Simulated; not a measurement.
**NH2O (quartet): correlated methods under varied settings at distance O1–H3 along a hydrogen transfer = 1.167 Å**

What do other methods and options give for NH2O (quartet) at this geometry, and how long do they take?

The runs use an electronic-structure code, Gaussian basis; the settings change from run to run.

6 further runs of the same task are left out: 6 that didn't finish.

## Step 1: What is computed

The geometry derives from fragments relaxed apart (PBE0/def2-TZVP) and kept rigid, so it is no stationary point. A hydrogen atom is moved between rigid fragments.

4 atoms, charge 0, spin multiplicity 4.

Atoms are counted from 1 here; the program's logs count them from 0.

Bond lengths: O1–H2 0.960 Å, O1–H3 1.167 Å, H3–N4 1.074 Å. Angles: H2–O1–H3 105.1°, O1–H3–N4 180.0°.

## Step 2: CCSD on UHF/cc-pVDZ

Input file in.yaml:

```yaml
crystal:
  periodic: [false, false, false]
  atoms:
    - {symbol: O, position_ang: [-1.009119, -0.029165, 0.000000]}
    - {symbol: H, position_ang: [-1.258429, 0.897410, 0.000000]}
    - {symbol: H, position_ang: [0.157881, -0.029165, 0.000000]}
    - {symbol: N, position_ang: [1.231881, -0.029165, 0.000000]}
basis:
  gaussian: {orbitals: cc-pVDZ}
magnetization: {spin_polarized: true, initial_magnetization: 3}
correlation: {method: ccsd, electrons: outside_noble_gas}
scf: {lower_state_search: off}
```

On the command line:

```bash
$ dft run in.yaml --threads 1 --pin off --events-out ev --progress --plain --max-ram 2393MiB
```

Output:

```text
Functional definition: HF
  name "HF"
  cite "Fock, Z. Phys. 61, 126 (1930) doi:10.1007/BF01340294"
  parent pbe
  exchange = exact_x
  correlation = 0
these checks for a lower state are left out or cut short: stability, starts, cluster_reference, orbital_swaps, neighbouring_geometries, increment
354 factors; integrals over basis functions are off by at most 1.4e-3 eV
mean field evaluation 1: about -3544.1168 eV, gradient 2.1e1 eV
mean field evaluation 2: about -3544.1474 eV, gradient 2.1e1 eV
mean field evaluation 4: about -3546.2871 eV, gradient 2.7e0 eV
mean field evaluation 8: about -3546.4267 eV, gradient 4.3e-1 eV
mean field evaluation 16: about -3546.4370 eV, gradient 8.2e-6 eV
mean field -3546.43704864 eV, -130.3291576763 hartree, gradient 8.2e-6 eV, S^2 3.790175; 0 other end points of the search recorded, 0 dependent functions left out
2 core orbitals not correlated: weight in the atoms' cores, before any rotation towards them, 1.000 or more for the frozen orbitals, at most 0.000 for the correlated occupied ones
reference -3546.43704864 eV, -130.3291576763 hartree; 8, 5 occupied and 28, 31 virtual orbitals, 354 factors
second order -7.76215789 eV of doubles, -0.00000000 eV of singles
cycle   1  -8.24965010 eV  change   -4.9e-1 eV  update   6.7e-2
cycle   2  -8.51508441 eV  change   -2.7e-1 eV  update   2.4e-2
cycle   3  -8.58061103 eV  change   -6.6e-2 eV  update   1.6e-2
cycle   4  -8.58227862 eV  change   -1.7e-3 eV  update   7.7e-3
cycle   5  -8.58141532 eV  change    8.6e-4 eV  update   4.5e-3
cycle   6  -8.58360163 eV  change   -2.2e-3 eV  update   2.1e-3
cycle   7  -8.58376544 eV  change   -1.6e-4 eV  update   8.5e-4
cycle   8  -8.58390494 eV  change   -1.4e-4 eV  update   4.2e-4
cycle   9  -8.58390817 eV  change   -3.2e-6 eV  update   1.9e-4
cycle  10  -8.58392503 eV  change   -1.7e-5 eV  update   5.6e-5
cycle  11  -8.58393880 eV  change   -1.4e-5 eV  update   2.1e-5
cycle  12  -8.58393884 eV  change   -4.1e-8 eV  update   9.2e-6
Total energy: -3555.02098749 eV, -130.6446116104 hartree
Checks for a lower state left out: stability, starts, cluster_reference, orbital_swaps, neighbouring_geometries, increment
```

Run time: 0.87 s. Hardware: 1 thread of Intel Xeon Platinum 8259CL at 2.50GHz, shared host.

From the report: ⟨S²⟩ of the determinant 3.790 (pure quartet: 3.75); correlation -8.5839 eV; T1 0.022; largest double amplitude 0.04.

## Step 3: HF/def2-mTZVP

Changes to in.yaml since step 2:

```diff
@@ -8,5 +8,6 @@
 basis:
-  gaussian: {orbitals: cc-pVDZ}
+  gaussian: {orbitals: def2-mTZVP}
 magnetization: {spin_polarized: true, initial_magnetization: 3}
-correlation: {method: ccsd, electrons: outside_noble_gas}
-scf: {lower_state_search: off}
+hamiltonian: {xc: hf}
+accuracy: high
+output: {forces: true, orbitals: {seedname: orbitals}}
```

The command is unchanged.

Output:

```text
Functional definition: HF
  name "HF"
  cite "Fock, Z. Phys. 61, 126 (1930) doi:10.1007/BF01340294"
  parent pbe
  exchange = exact_x
  correlation = 0
829 factors; integrals over basis functions are off by at most 4.0e-9 eV
mean field evaluation 1: about -3544.8547 eV, gradient 2.3e1 eV
mean field evaluation 2: about -3544.8727 eV, gradient 2.3e1 eV
mean field evaluation 4: about -3547.1971 eV, gradient 2.9e0 eV
mean field evaluation 8: about -3547.3309 eV, gradient 4.2e-1 eV
mean field evaluation 16: about -3547.3424 eV, gradient 1.3e-6 eV
mean field evaluation 32: about -3545.9416 eV, gradient 1.9e-1 eV
mean field -3547.34237850 eV, -130.3624279349 hartree, gradient 2.1e-8 eV, S^2 3.796504; 0 other end points of the search recorded, 0 dependent functions left out
the calculation of the forces begins
reference -3547.34237850 eV, -130.3624279349 hartree; 10, 7 occupied and 39, 42 virtual orbitals, 829 factors
Total energy: -3547.34237850 eV, -130.3624279349 hartree
Atom 0 at    -1.009119    -0.029165     0.000000 Å, force    -1.550721     0.159336    -0.000000 eV/Å
Atom 1 at    -1.258429     0.897410     0.000000 Å, force     0.336412    -0.324195     0.000000 eV/Å
Atom 2 at     0.157881    -0.029165     0.000000 Å, force    -3.146817     0.129015     0.000000 eV/Å
Atom 3 at     1.231881    -0.029165     0.000000 Å, force     4.361126     0.035843    -0.000000 eV/Å
Dipole moment:    -0.042982     0.335339    -0.000000 e Å
```

Wall time 1.7 s (1 thread of Intel Xeon Platinum 8259CL at 2.50GHz, shared host).

From the report: ⟨S²⟩ of the determinant 3.797 (pure quartet: 3.75).

## Step 4: CASSCF(3,5)/cc-pVDZ

Input file in.yaml:

```yaml
crystal:
  periodic: [false, false, false]
  atoms:
    - {symbol: O, position_ang: [-1.009119, -0.029165, 0.000000]}
    - {symbol: H, position_ang: [-1.258429, 0.897410, 0.000000]}
    - {symbol: H, position_ang: [0.157881, -0.029165, 0.000000]}
    - {symbol: N, position_ang: [1.231881, -0.029165, 0.000000]}
basis:
  gaussian: {orbitals: cc-pVDZ}
magnetization: {spin_polarized: false, initial_magnetization: 3}
correlation: {active_space: {window: {electrons: 3, orbitals: 5}, states: [{multiplicity: 4, weights: [1, 0.5]}]}}
output: {forces: true}
```

The command is unchanged.

Output:

```text
Functional definition: HF
  name "HF"
  cite "Fock, Z. Phys. 61, 126 (1930) doi:10.1007/BF01340294"
  parent pbe
  exchange = exact_x
  correlation = 0
645 factors; integrals over basis functions are off by at most 2.5e-7 eV
mean field evaluation 1: about -3543.3746 eV, gradient 3.1e1 eV
mean field evaluation 2: about -3543.3946 eV, gradient 3.1e1 eV
mean field evaluation 4: about -3545.7936 eV, gradient 5.0e0 eV
mean field evaluation 8: about -3545.9198 eV, gradient 5.6e-1 eV
mean field evaluation 16: about -3545.9246 eV, gradient 5.8e-5 eV
mean field evaluation 32: about -3544.8386 eV, gradient 8.5e-1 eV
mean field evaluation 64: about -3544.7619 eV, gradient 6.1e-1 eV
mean field -3545.92460709 eV, -130.3103257967 hartree, gradient 2.4e-6 eV, S^2 3.750000; 6 other end points of the search recorded, 0 dependent functions left out
reference -3545.92460709 eV, -130.3103257967 hartree; 10, 7 occupied and 28, 31 virtual orbitals, 645 factors
state -3545.77233874 eV, -130.3047300378 hartree
state -3535.44405384 eV, -129.9251725687 hartree
the calculation of the forces begins
Total energy: -3542.32957711 eV, -130.1782108815 hartree
Atom 0 at    -1.009119    -0.029165     0.000000 Å, force    -1.027329    -2.926567    -0.000000 eV/Å
Atom 1 at    -1.258429     0.897410     0.000000 Å, force    -0.243268     2.713325     0.000000 eV/Å
Atom 2 at     0.157881    -0.029165     0.000000 Å, force    -1.236195     0.024973     0.000000 eV/Å
Atom 3 at     1.231881    -0.029165     0.000000 Å, force     2.506792     0.188269     0.000000 eV/Å
Dipole moment:     0.140416     0.052476     0.000000 e Å
```

It took 4.2 s on 1 thread of Intel Xeon Platinum 8259CL at 2.50GHz, shared host.

From the report: 10 determinants; active occupations (of the averaged states) 1.00, 1.00, 0.67, 0.33, 0.00.

## Step 5: CISD/cc-pVDZ

Changes to in.yaml since step 4:

```diff
@@ -8,5 +8,7 @@
 basis:
-  gaussian: {orbitals: cc-pVDZ}
+  gaussian: {orbitals: cc-pVDZ, fitting: {mean_field: def2-universal-jkfit}}
 magnetization: {spin_polarized: false, initial_magnetization: 3}
-correlation: {active_space: {window: {electrons: 3, orbitals: 5}, states: [{multiplicity: 4, weights: [1, 0.5]}]}}
+hamiltonian: {pseudopotentials: {relativity: scalar}}
+correlation: {active_space: {ras: {orbitals: [5, 3, 28], electrons: 13, max_holes: 2, max_particles: 2}, fixed_orbitals: true}}
+accuracy: high
 output: {forces: true}
```

Same command.

Output:

```text
Functional definition: HF
  name "HF"
  cite "Fock, Z. Phys. 61, 126 (1930) doi:10.1007/BF01340294"
  parent pbe
  exchange = exact_x
  correlation = 0
190 factors; integrals over basis functions are off by at most 2.0e-1 eV
mean field evaluation 1: about -3545.4763 eV, gradient 3.1e1 eV
mean field evaluation 2: about -3543.1817 eV, gradient 3.9e1 eV
mean field evaluation 4: about -3547.9898 eV, gradient 1.2e0 eV
mean field evaluation 8: about -3548.0049 eV, gradient 2.7e-4 eV
mean field evaluation 16: about -3546.9219 eV, gradient 8.5e-1 eV
mean field evaluation 32: about -3546.8487 eV, gradient 9.2e-2 eV
mean field -3548.00491217 eV, -130.3867755983 hartree, gradient 4.7e-8 eV, S^2 3.750000; 6 other end points of the search recorded, 0 dependent functions left out
reference -3548.00491217 eV, -130.3867755983 hartree; 10, 7 occupied and 28, 31 virtual orbitals, 190 factors
state -3556.49824958 eV, -130.6988999909 hartree
the calculation of the forces begins
Total energy: -3556.49824958 eV, -130.6988999909 hartree
Relativity: scalar
Atom 0 at    -1.009119    -0.029165     0.000000 Å, force    -0.386595    -0.673909    -0.000000 eV/Å
Atom 1 at    -1.258429     0.897410     0.000000 Å, force     0.220327     0.473397     0.000000 eV/Å
Atom 2 at     0.157881    -0.029165     0.000000 Å, force    -4.547975     0.118412    -0.000000 eV/Å
Atom 3 at     1.231881    -0.029165     0.000000 Å, force     4.714244     0.082099     0.000000 eV/Å
Dipole moment:     0.061451     0.324514    -0.000000 e Å
```

Wall time 19 s (1 thread of Intel Xeon Platinum 8259CL at 2.50GHz, shared host).

From the report: 131,276 determinants.

## Step 6: All runs side by side

Where basis and cores are those of an earlier UCCSDT(Q)/cc-pVDZ run (-3555.2277 eV), and the state is the same kind, the miss against it is given.

| level | correlated | functions | energy (eV) | from UCCSDT(Q) (meV) | time |
| --- | --- | --- | --- | --- | --- |
| CCSD on UHF/cc-pVDZ | outside noble gas | 38 | -3555.0210 | 206.7 | 0.87 s |
| HF/def2-mTZVP |  | 49 | -3547.3424 |  | 1.7 s |
| CASSCF(3,5)/cc-pVDZ (mean of several states) |  | 38 | -3542.3296 |  | 4.2 s |
| CISD/cc-pVDZ (relativity set) | outside noble gas | 38 | -3556.4982 |  | 19 s |

## Step 7: Summary of results

| quantity | value |
| --- | --- |
| runs | 4 |
| quickest | CCSD on UHF/cc-pVDZ, 0.87 s |
| slowest | CISD/cc-pVDZ (relativity set), 19 s |

Total energies in different bases, with other cores or another treatment of relativity can't be set against each other. CISD/cc-pVDZ (relativity set) took 22 times as long as CCSD on UHF/cc-pVDZ; the jobs differ in more than the method.
